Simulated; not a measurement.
According to plane-wave PAW r²SCAN, LiTaO3 in the trigonal phase (R3c; Li on 6a, Ta on 6a, O on 18b) relaxes to a = 5.136 Å, c = 13.796 Å. Ta has 6 nearest neighbours from 1.91 Å (octahedral). Its formation energy from the elements is -2.93 eV/atom, with no fitted shifts.

It is gapped at this level: 4.36 eV (smallest direct gap 4.39 eV). The screened hybrid HSE06 puts the gap at 5.42 eV. Gap from r²SCAN with spin–orbit coupling: 4.23 eV.

An equation-of-state fit gives a bulk modulus of 128 GPa. The relaxed-ion elastic constants in GPa are C11 = 243, C12 = 52.9, C13 = 85.4, C14 = -8.6, C33 = 287, C44 = 97.5. The elastic constants imply a Debye temperature near 534 K. Perturbation theory gives ε∞ = 4.61 (xx = yy), 4.66 (zz). Letting the ions move raises it to ε0 = 39.4 (xx = yy), 34.5 (zz). Born charges are Li +1.11, Ta +7.18, O -2.76 e. Without the LO–TO term the highest mode at Γ lies at 920 cm⁻¹. Bader charges are Li +0.91, Ta +3.05, O -1.32 e.

Measured, for comparison: gap (eV) 3.93 [experimental column, as cited; temperature not stated; as given in arXiv:1204.4024] against 4.36 (4.23 with spin–orbit coupling); HSE06 5.42; ΔH_f (eV/atom) -2.94 [room temperature; 298 K; as given in Amanda Wang, Ryan Kingsbury, Matthew McDermott et al., Scientific Reports (2021), doi:10.1038/s41598-021-94550-5] against -2.93. The calculation is for a static lattice.

The cell was relaxed with r²SCAN under the symmetry of its start; of distortions, only those at the zone centre were tested. No spin polarisation was allowed. The references are the lowest solids computed at this level, not always the standard phases (solids in place of the gases). Spin–orbit coupling is left out wherever it is not named.

Potentials: the earlier of the program's two PAW sets. The files were generated under PBE; for other functionals the program regenerates the frozen cores, and for LDA and PBEsol the local potential too.
